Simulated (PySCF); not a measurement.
PySCF input (M06-L/def2-TZVPD):

```python
from pyscf import gto, scf, dft

mol = gto.M(
    atom='''
    B    -0.09204277    0.13541101    0.33572135
    F    -1.10489359   -0.74593739   -0.07901131
    F     0.02219153    1.21225224   -0.55982789
    F     1.13383693   -0.54154318    0.45232733
    ''',
    basis='def2-tzvpd',
    charge=-1,
    spin=1,
    verbose=4,
)

mf = dft.UKS(mol, xc='m06l').density_fit(auxbasis='def2-universal-jkfit')
mf.grids.level = 4
mf.conv_tol = 1e-9
mf.max_cycle = 100
mf.max_memory = 1500
mf.kernel()
if not mf.converged:
    mf = mf.newton()
    mf.kernel(mf.make_rdm1())
for _ in range(2):
    mo, _, stable, _ = mf.stability(return_status=True)
    if stable:
        break
    mf.kernel(mf.make_rdm1(mo, mf.mo_occ))
mf.analyze()
```

Output:

```
PySCF version 2.14.0

[INPUT] verbose = 4
[INPUT] num. atoms = 4
[INPUT] num. electrons = 33
[INPUT] charge = -1
[INPUT] spin (= nelec alpha-beta = 2S) = 1
[INPUT] symmetry False subgroup None
[INPUT] Mole.unit = angstrom
[INPUT] Symbol           X                Y                Z      unit          X                Y                Z       unit  Magmom
[INPUT]  1 B     -0.092042770000   0.135411010000   0.335721350000 AA   -0.173935627046   0.255889723151   0.634421405669 Bohr   0.0
[INPUT]  2 F     -1.104893590000  -0.745937390000  -0.079011310000 AA   -2.087946281887  -1.409617373173  -0.149309736643 Bohr   0.0
[INPUT]  3 F      0.022191530000   1.212252240000  -0.559827890000 AA    0.041935913985   2.290824727491  -1.057921388993 Bohr   0.0
[INPUT]  4 F      1.133836930000  -0.541543180000   0.452327330000 AA    2.142641267618  -1.023368294826   0.854774772356 Bohr   0.0

nuclear repulsion = 106.505378632865
number of shells = 55
number of NR pGTOs = 217
number of NR cGTOs = 157
basis = def2-tzvpd
ecp = {}

******** <class 'pyscf.df.df_jk.DFUKS'> ********
method = DFUKS
initial guess = minao
damping factor = 0
level_shift factor = 0
DIIS = <class 'pyscf.scf.diis.CDIIS'>
diis_start_cycle = 1
diis_space = 8
diis_damp = 0
SCF conv_tol = 1e-09
SCF conv_tol_grad = None
SCF max_cycles = 100
direct_scf = False
number electrons alpha = 17  beta = 16
XC library pyscf.dft.libxc version 7.1.2
    S. Lehtola, C. Steigemann, M. J. T. Oliveira, and M. A. L. Marques,  SoftwareX 7, 1–5 (2018)
XC functionals = m06l
    Y. Zhao and D. G. Truhlar,  J. Chem. Phys. 125, 194101 (2006)
    Y. Zhao and D. G. Truhlar,  J. Chem. Phys. 125, 194101 (2006)
    Y. Zhao and D. G. Truhlar,  Theor. Chem. Acc. 120, 215 (2008)
radial grids:
    Treutler-Ahlrichs [JCP 102, 346 (1995); DOI:10.1063/1.469408] (M4) radial grids

becke partition: Becke, JCP 88, 2547 (1988); DOI:10.1063/1.454033
pruning grids: <function nwchem_prune>
grids dens level: 4
symmetrized grids: False
atomic radii adjust function: <function treutler_atomic_radii_adjust>
small_rho_cutoff = 0
Set gradient conv threshold to 3.16228e-05
tot grids = 114616
init E= -324.762232029869
  alpha nocc = 17  HOMO = -0.129683201879072  LUMO = 0.011293279453767
  beta  nocc = 16  HOMO = -0.458198331954573  LUMO = -0.129683201879065

WARN: HOMO -0.129683201879072 >= LUMO -0.129683201879065

cycle= 1 E= -324.487096256147  delta_E= 0.275  |g|= 0.641  |ddm|= 1.27
[...]
  beta  nocc = 16  HOMO = -0.114599502189744  LUMO = 0.176126530736017
  HOMO = 0.0835220918386  LUMO = 0.176126530736  gap/eV = 2.51990
Extra cycle  E= -324.620129475337  delta_E= -7.9e-12  |g|= 3.61e-06  |ddm|= 0.000382
converged SCF energy = -324.620129475337  <S^2> = 0.75306127  2S+1 = 2.0030589
uhf_internal: lowest eigs of H = [0.15010081 0.25838784 0.2584247 ]
<class 'pyscf.df.df_jk.DFUKS'> wavefunction is stable in the internal stability analysis
**** SCF Summaries ****
Total Energy =                        -324.620129475337365
Nuclear Repulsion Energy =             106.505378632865302
One-electron Energy =                 -671.814219720283063
Two-electron Energy =                  240.688711612080397
Two-electron Coulomb Energy =          276.416661398673796
DFT Exchange-Correlation Energy =      -35.727949786593392
HOMO-LUMO gap [eV] =                     2.519895134002168
**** MO energy ****
                             alpha | beta                alpha | beta
MO #1   energy= -24.258807448783   | -24.2569614536681  occ= 1 | 1
MO #2   energy= -24.2587965337893  | -24.2569506348342  occ= 1 | 1
MO #3   energy= -24.2587617592886  | -24.2569161738026  occ= 1 | 1
MO #4   energy= -6.51639103458992  | -6.50873005217275  occ= 1 | 1
MO #5   energy= -0.963135526074268 | -0.958883346414748 occ= 1 | 1
MO #6   energy= -0.926793046143918 | -0.922983601534517 occ= 1 | 1
MO #7   energy= -0.926770219031939 | -0.922961201848631 occ= 1 | 1
MO #8   energy= -0.30270677602693  | -0.29599801466388  occ= 1 | 1
MO #9   energy= -0.24392950579482  | -0.239582546996274 occ= 1 | 1
MO #10  energy= -0.243920250578371 | -0.239573147889158 occ= 1 | 1
MO #11  energy= -0.206177780642403 | -0.187871370377959 occ= 1 | 1
MO #12  energy= -0.159930593223154 | -0.156254074843254 occ= 1 | 1
MO #13  energy= -0.159921475600444 | -0.156242814193942 occ= 1 | 1
MO #14  energy= -0.135656568817715 | -0.132026769777181 occ= 1 | 1
MO #15  energy= -0.135651847670186 | -0.132019274632676 occ= 1 | 1
MO #16  energy= -0.116557635837621 | -0.114599502189744 occ= 1 | 1
MO #17  energy= 0.0835220918386348 | 0.176126530736017  occ= 1 | 0
MO #18  energy= 0.169738319015391  | 0.22242076316594   occ= 0 | 0
MO #19  energy= 0.199957250936704  | 0.227935914366878  occ= 0 | 0
MO #20  energy= 0.199958891547484  | 0.227937850294017  occ= 0 | 0
MO #21  energy= 0.202872139122948  | 0.277791675809715  occ= 0 | 0
MO #22  energy= 0.245828679282721  | 0.27779890964524   occ= 0 | 0
MO #23  energy= 0.245831278833887  | 0.291160829588138  occ= 0 | 0
MO #24  energy= 0.266052866249958  | 0.328795628760526  occ= 0 | 0
MO #25  energy= 0.300801298278067  | 0.328798134815039  occ= 0 | 0
MO #26  energy= 0.300831876617993  | 0.354744439640782  occ= 0 | 0
MO #27  energy= 0.326715326274798  | 0.354805686591559  occ= 0 | 0
MO #28  energy= 0.328461520186546  | 0.388483795519524  occ= 0 | 0
MO #29  energy= 0.328486215918105  | 0.388490752575692  occ= 0 | 0
MO #30  energy= 0.333501850275193  | 0.393813675092368  occ= 0 | 0
MO #31  energy= 0.363436294889879  | 0.440957762057983  occ= 0 | 0
MO #32  energy= 0.376223143111278  | 0.440968504345991  occ= 0 | 0
MO #33  energy= 0.376246886424792  | 0.480815844668793  occ= 0 | 0
MO #34  energy= 0.424124766421117  | 0.505669298540035  occ= 0 | 0
MO #35  energy= 0.424129969665463  | 0.519619481245941  occ= 0 | 0
MO #36  energy= 0.431692614995293  | 0.519730607940493  occ= 0 | 0
MO #37  energy= 0.517217533242115  | 0.54702495223734   occ= 0 | 0
MO #38  energy= 0.517228205752592  | 0.547038820965434  occ= 0 | 0
MO #39  energy= 0.520816627262448  | 0.548620937427757  occ= 0 | 0
MO #40  energy= 0.553941761304163  | 0.585666534523225  occ= 0 | 0
MO #41  energy= 0.553945458999002  | 0.585672412934764  occ= 0 | 0
MO #42  energy= 0.56369153223367   | 0.636159646209443  occ= 0 | 0
MO #43  energy= 0.693268125116784  | 0.732247215181115  occ= 0 | 0
MO #44  energy= 0.73565542173485   | 0.763853576907928  occ= 0 | 0
MO #45  energy= 0.735720259967329  | 0.767022517845436  occ= 0 | 0
MO #46  energy= 0.750047952647649  | 0.767051334475033  occ= 0 | 0
MO #47  energy= 0.783249490924099  | 0.803200451672994  occ= 0 | 0
MO #48  energy= 0.783255720516163  | 0.803210293643791  occ= 0 | 0
MO #49  energy= 0.800291230083523  | 0.821176372054304  occ= 0 | 0
MO #50  energy= 0.800296304832803  | 0.821192268681725  occ= 0 | 0
MO #51  energy= 0.808743129988094  | 0.82738959110308   occ= 0 | 0
MO #52  energy= 0.814517262700139  | 0.828713292926653  occ= 0 | 0
MO #53  energy= 0.814523844192017  | 0.836383138202363  occ= 0 | 0
MO #54  energy= 0.821365116564861  | 0.839989884669453  occ= 0 | 0
MO #55  energy= 0.845382556885769  | 0.839991602976598  occ= 0 | 0
MO #56  energy= 0.856609491660042  | 0.86976711270299   occ= 0 | 0
MO #57  energy= 0.856628121107176  | 0.870549992209636  occ= 0 | 0
MO #58  energy= 0.883903794949642  | 0.870603026923868  occ= 0 | 0
MO #59  energy= 0.937825410438165  | 0.928579994733956  occ= 0 | 0
MO #60  energy= 0.937834037586752  | 0.928587661204242  occ= 0 | 0
MO #61  energy= 1.02141370616712   | 1.01821828357142   occ= 0 | 0
MO #62  energy= 1.02142561276338   | 1.01823249103473   occ= 0 | 0
MO #63  energy= 1.0717160671178    | 1.09974672725611   occ= 0 | 0
MO #64  energy= 1.13236258276439   | 1.15310551349845   occ= 0 | 0
MO #65  energy= 1.15602152116756   | 1.15650993002172   occ= 0 | 0
MO #66  energy= 1.15603782383744   | 1.1565239293955    occ= 0 | 0
MO #67  energy= 1.18790510508085   | 1.16580939251871   occ= 0 | 0
MO #68  energy= 1.18796777082752   | 1.16586811740943   occ= 0 | 0
MO #69  energy= 1.27923552167307   | 1.27007490910688   occ= 0 | 0
MO #70  energy= 1.27924857815967   | 1.27008856964106   occ= 0 | 0
MO #71  energy= 1.30931550412288   | 1.31397760773832   occ= 0 | 0
MO #72  energy= 1.34088871737691   | 1.33547887613215   occ= 0 | 0
MO #73  energy= 1.44341551227758   | 1.46972804612757   occ= 0 | 0
MO #74  energy= 1.61749186797817   | 1.61394162823415   occ= 0 | 0
MO #75  energy= 1.61754274657418   | 1.61399222189099   occ= 0 | 0
MO #76  energy= 1.68080100002092   | 1.67880541071425   occ= 0 | 0
MO #77  energy= 1.77108758594375   | 1.7705185001224    occ= 0 | 0
MO #78  energy= 1.77116585672894   | 1.77059309550101   occ= 0 | 0
MO #79  energy= 2.04153432827593   | 2.05415020313246   occ= 0 | 0
MO #80  energy= 2.04854437736216   | 2.05416401248093   occ= 0 | 0
MO #81  energy= 2.04856069821718   | 2.0671441367572    occ= 0 | 0
MO #82  energy= 2.15171191427166   | 2.15389641017603   occ= 0 | 0
MO #83  energy= 2.15935303813948   | 2.16577482308417   occ= 0 | 0
MO #84  energy= 2.1879374224759    | 2.19291039506885   occ= 0 | 0
MO #85  energy= 2.18799071480561   | 2.19296490300241   occ= 0 | 0
MO #86  energy= 2.31029690899932   | 2.31905570474477   occ= 0 | 0
MO #87  energy= 2.31032479240453   | 2.31908802259828   occ= 0 | 0
MO #88  energy= 2.44180478238231   | 2.43682199349613   occ= 0 | 0
MO #89  energy= 2.44183977095156   | 2.43685769103433   occ= 0 | 0
MO #90  energy= 2.48074099172071   | 2.48047514174533   occ= 0 | 0
MO #91  energy= 2.54422195207113   | 2.54794506802481   occ= 0 | 0
MO #92  energy= 2.54424447539463   | 2.54796735391964   occ= 0 | 0
MO #93  energy= 2.68303744804977   | 2.68524391384937   occ= 0 | 0
MO #94  energy= 2.74207310181527   | 2.72709219769787   occ= 0 | 0
MO #95  energy= 2.74899657112891   | 2.75225890897308   occ= 0 | 0
MO #96  energy= 2.74903184123514   | 2.75229523142114   occ= 0 | 0
MO #97  energy= 3.06620212924075   | 3.06953503909553   occ= 0 | 0
MO #98  energy= 3.11951163801963   | 3.11810587104737   occ= 0 | 0
MO #99  energy= 3.1195402156791    | 3.1181383686861    occ= 0 | 0
MO #100 energy= 3.13007503833667   | 3.13320718150314   occ= 0 | 0
MO #101 energy= 3.18345540400693   | 3.18374403756956   occ= 0 | 0
MO #102 energy= 3.18364592099544   | 3.18393972956846   occ= 0 | 0
MO #103 energy= 3.27011348081912   | 3.27501702045455   occ= 0 | 0
MO #104 energy= 3.30336332849925   | 3.3069260518538    occ= 0 | 0
[...]
```
